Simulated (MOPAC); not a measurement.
Input file for MOPAC: PM7 on C2H9NO (a complex), monomers drawn apart or pushed together.

```
PM7 1SCF PRECISE CHARGE=0 THREADS=1
C2H9NO

C      0.73665814 1     0.27660955 1     0.26199625 1
O      0.50165710 1    -0.91355932 1     0.98111675 1
H     -0.19378940 1     0.76657654 1    -0.05503265 1
H      1.30308861 1     0.02065086 1    -0.63455461 1
H      1.32656423 1     1.00478854 1     0.83584063 1
H      0.00761938 1    -0.68724467 1     1.79612594 1
C      0.39442006 1     0.10561291 1     5.02848153 1
N     -0.81801538 1    -0.17251138 1     4.25023904 1
H      0.90079537 1     0.97118125 1     4.60094661 1
H      1.07275532 1    -0.74300831 1     4.94317372 1
H      0.21308577 1     0.30197516 1     6.09104063 1
H     -1.45943062 1     0.61093867 1     4.28255969 1
H     -1.31098779 1    -0.97588904 1     4.62221113 1
```

Output:

```
*******************************************************************************
 **                                                                           **
 **                              MOPAC v23.2.5                                **
 **                                                                           **
 *******************************************************************************
 ** MOPAC's Digital Object Identifier: https://doi.org/10.5281/zenodo.6511958 **
 **                                                                           **
 ** Please cite the open-source release paper for use of this MOPAC version:  **
 ** J. E. Moussa and J. J. P. Stewart (2026)                                  **
 ** MOPAC: An open-source semiempirical molecular orbital program             **
 ** J. Open Source Softw., 11(119), 8025, https://doi.org/10.21105/joss.08025 **
 *******************************************************************************

                              PM7 CALCULATION RESULTS

 *******************************************************************************
 *  PM7        - The PM7 Hamiltonian to be used
 *
 *
 *
 *                 CHARGE ON SYSTEM = 0
 *
 *
 *
 *  PRECISE    - TIGHTER CRITERIA TO BE USED
 *  1SCF       - DO 1 SCF AND THEN STOP
 *  THREADS=1  - MULTI-THREADING NOT USED
 *  T=         - A TIME OF 172800.0 SECONDS REQUESTED
 *  DUMP=N     - RESTART FILE WRITTEN EVERY 7200.0 SECONDS REQUESTED
 *******************************************************************************
PM7 1SCF PRECISE CHARGE=0 THREADS=1
 C2H9NO

   ATOM   CHEMICAL          X               Y               Z
  NUMBER   SYMBOL      (ANGSTROMS)     (ANGSTROMS)     (ANGSTROMS)

     1       C          0.73665814  *   0.27660955  *   0.26199625  *
     2       O          0.50165710  *  -0.91355932  *   0.98111675  *
     3       H         -0.19378940  *   0.76657654  *  -0.05503265  *
     4       H          1.30308861  *   0.02065086  *  -0.63455461  *
     5       H          1.32656423  *   1.00478854  *   0.83584063  *
     6       H          0.00761938  *  -0.68724467  *   1.79612594  *
     7       C          0.39442006  *   0.10561291  *   5.02848153  *
     8       N         -0.81801538  *  -0.17251138  *   4.25023904  *
     9       H          0.90079537  *   0.97118125  *   4.60094661  *
    10       H          1.07275532  *  -0.74300831  *   4.94317372  *
    11       H          0.21308577  *   0.30197516  *   6.09104063  *
    12       H         -1.45943062  *   0.61093867  *   4.28255969  *
    13       H         -1.31098779  *  -0.97588904  *   4.62221113  *



          CARTESIAN COORDINATES

    NO.       ATOM           X           Y           Z

     1         C          0.7367      0.2766      0.2620
     2         O          0.5017     -0.9136      0.9811
     3         H         -0.1938      0.7666     -0.0550
     4         H          1.3031      0.0207     -0.6346
     5         H          1.3266      1.0048      0.8358
     6         H          0.0076     -0.6872      1.7961
     7         C          0.3944      0.1056      5.0285
     8         N         -0.8180     -0.1725      4.2502
     9         H          0.9008      0.9712      4.6009
    10         H          1.0728     -0.7430      4.9432
    11         H          0.2131      0.3020      6.0910
    12         H         -1.4594      0.6109      4.2826
    13         H         -1.3110     -0.9759      4.6222

 General Reference for PM7:
 "Optimization of Parameters for Semiempirical Methods VI: More Modifications to the
 NDDO Approximations and Re-optimization of Parameters", J. J. P. Stewart, J. Mol. Mod., 1:32, 19 (2013)
 https://link.springer.com/article/10.1007/s00894-012-1667-x

           Empirical Formula: C2 H9 N O  =    13 atoms



      MOLECULAR POINT GROUP   :   C1


      RHF CALCULATION, NO. OF DOUBLY OCCUPIED LEVELS = 14


 -------------------------------------------------------------------------------
 PM7 1SCF PRECISE CHARGE=0 THREADS=1
 C2H9NO



     1SCF WAS SPECIFIED, SO BFGS WAS NOT USED
     SCF FIELD WAS ACHIEVED


                              PM7 CALCULATION
                                                       MOPAC v23.2.5 Linux




          FINAL HEAT OF FORMATION =        -56.34093 KCAL/MOL =    -235.73045 KJ/MOL


          COSMO AREA              =        128.06 SQUARE ANGSTROMS
          COSMO VOLUME            =        105.32 CUBIC ANGSTROMS

          IONIZATION POTENTIAL    =          9.818873 EV
          HOMO LUMO ENERGIES (EV) =         -9.819  3.360
          NO. OF FILLED LEVELS    =         14
          MOLECULAR WEIGHT        =         63.0992         POINT GROUP:  C1

          MOLECULAR DIMENSIONS (Angstroms)

            Atom       Atom       Distance
            H    11    H     4     6.81916
            H    12    H    10     2.94025
            H     5    H    13     2.83168


          SCF CALCULATIONS        =          1





   ATOM   CHEMICAL          X               Y               Z
  NUMBER   SYMBOL      (ANGSTROMS)     (ANGSTROMS)     (ANGSTROMS)

     1       C          0.73665814  *   0.27660955  *   0.26199625  *
     2       O          0.50165710  *  -0.91355932  *   0.98111675  *
     3       H         -0.19378940  *   0.76657654  *  -0.05503265  *
     4       H          1.30308861  *   0.02065086  *  -0.63455461  *
     5       H          1.32656423  *   1.00478854  *   0.83584063  *
     6       H          0.00761938  *  -0.68724467  *   1.79612594  *
     7       C          0.39442006  *   0.10561291  *   5.02848153  *
     8       N         -0.81801538  *  -0.17251138  *   4.25023904  *
     9       H          0.90079537  *   0.97118125  *   4.60094661  *
    10       H          1.07275532  *  -0.74300831  *   4.94317372  *
    11       H          0.21308577  *   0.30197516  *   6.09104063  *
    12       H         -1.45943062  *   0.61093867  *   4.28255969  *
    13       H         -1.31098779  *  -0.97588904  *   4.62221113  *

                             CARTESIAN COORDINATES

   1    C        0.736658140     0.276609550     0.261996250
   2    O        0.501657100    -0.913559320     0.981116750
   3    H       -0.193789400     0.766576540    -0.055032650
   4    H        1.303088610     0.020650860    -0.634554610
   5    H        1.326564230     1.004788540     0.835840630
   6    H        0.007619380    -0.687244670     1.796125940
   7    C        0.394420060     0.105612910     5.028481530
   8    N       -0.818015380    -0.172511380     4.250239040
   9    H        0.900795370     0.971181250     4.600946610
  10    H        1.072755320    -0.743008310     4.943173720
  11    H        0.213085770     0.301975160     6.091040630
  12    H       -1.459430620     0.610938670     4.282559690
  13    H       -1.310987790    -0.975889040     4.622211130


           Empirical Formula: C2 H9 N O  =    13 atoms



      MOLECULAR POINT GROUP   :   C1


                  EIGENVALUES
 -35.57897 -28.87623 -23.96101 -23.75672 -17.23356 -16.90847 -15.76259 -14.70632
 -14.40728 -14.40072 -12.92773 -11.95155 -10.24331  -9.81887   3.35956   3.48585
   5.22279   5.34937   5.62341   5.68361   5.89061   6.30805   6.46597   6.76227
   6.76488


              NET ATOMIC CHARGES AND DIPOLE CONTRIBUTIONS

  ATOM NO.   TYPE          CHARGE      No. of ELECS.   s-Pop       p-Pop
    1          C          -0.162321        4.1623     1.06807     3.09425
    2          O          -0.524526        6.5245     1.85253     4.67200
    3          H           0.111679        0.8883     0.88832
    4          H           0.135417        0.8646     0.86458
    5          H           0.110900        0.8891     0.88910
    6          H           0.327505        0.6725     0.67249
    7          C          -0.274608        4.2746     1.05354     3.22107
    8          N          -0.621888        5.6219     1.64534     3.97654
    9          H           0.145666        0.8543     0.85433
   10          H           0.151922        0.8481     0.84808
   11          H           0.116300        0.8837     0.88370
   12          H           0.239967        0.7600     0.76003
   13          H           0.243986        0.7560     0.75601
 DIPOLE           X         Y         Z       TOTAL
 POINT-CHG.    -0.139     2.207     1.406     2.621
 HYBRID        -0.715     0.080     1.122     1.333
 SUM           -0.855     2.287     2.527     3.514


          ATOMIC ORBITAL ELECTRON POPULATIONS

     Atom    s        px        py        pz
    1  C   1.06807   1.12281   0.91797   1.05347
    2  O   1.85253   1.83250   1.35035   1.48915
    3  H   0.88832
    4  H   0.86458
    5  H   0.88910
    6  H   0.67249
    7  C   1.05354   0.98276   1.17062   1.06770
    8  N   1.64534   1.17047   1.20833   1.59775
    9  H   0.85433
   10  H   0.84808
   11  H   0.88370
   12  H   0.76003
   13  H   0.75601

 **********************
 *                    *
 * JOB ENDED NORMALLY *
 *                    *
 **********************




 == MOPAC DONE ==
```

The run finished.

Cost: around 0.03 core-seconds (rough).
